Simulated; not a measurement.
## Bulk modulus B0 of tetradymite Sb₂Te₃: levels of theory against measurement

Reference value: 36.1 ± 0.9 GPa (measured, temperature not stated, not corrected to a static lattice; as tabulated in Sans et al. (2019), arXiv:1907.08317).

| level (code) | value (GPa) | cell (Å³/atom) |
|---|---|---|
| LDA | 43.8 | 30.73 |
| PBE | 13.6 | 34.14 |
| PBEsol | 36.8 | 31.48 |
| RPBE | 1.38 | 42.81 |
| PBE-D3(BJ) | (withheld) | 31.49 |
| PBE-D4 | (withheld) | 31.45 |
| PBEsol-D3(BJ) | (withheld) | 29.87 |
| r²SCAN-D4 | 26.0 | 33.05 |
| r²SCAN+rVV10 | 29.1 | 32.80 |

Q: Some entries are withheld; supply them.

A: 
- PBE-D3(BJ), value (GPa): 39.4
- PBE-D4, value (GPa): 39.9
- PBEsol-D3(BJ), value (GPa): 50.9

Differences against the reference: LDA +21 %, PBE -62 %, PBEsol +1.9 %, RPBE -96 %, PBE-D3(BJ) +9.1 %, PBE-D4 +10.5 %, PBEsol-D3(BJ) +41 %, r²SCAN-D4 -28 %, r²SCAN+rVV10 -19.4 %.

The reference's temperature isn't stated, so close values are not ranked against it. Off by more than 20 %, or 28 % on the side where a correction would as a rule narrow the miss (bounds picked here): RPBE (-96 %), PBE (-62 %), PBEsol-D3(BJ) (+41 %), r²SCAN-D4 (-28 %).

The reference isn't brought to a static lattice, while the calculations are for one, so the differences are not the levels' errors alone. A static lattice is as a rule stiffer than a warm one, by over a tenth in soft solids.  LDA: LDA has no dispersion term either, though it tends to give short spacings of layers, chains or molecules. PBE, RPBE: for a layered or molecular solid the relaxed cell lies over 5 % above the published volume, where the minimum can be shallow. PBE, PBEsol, RPBE: the cell comes from a level without a dispersion term, which matters for the spacing of layers, chains or molecules. Each level is taken at its own relaxed cell. Cutoffs differ between the levels. The program's density-functional and Hartree–Fock values are scalar-relativistic unless marked +SOC, with PAW data made under PBE.

Differences are worked out from the printed values.
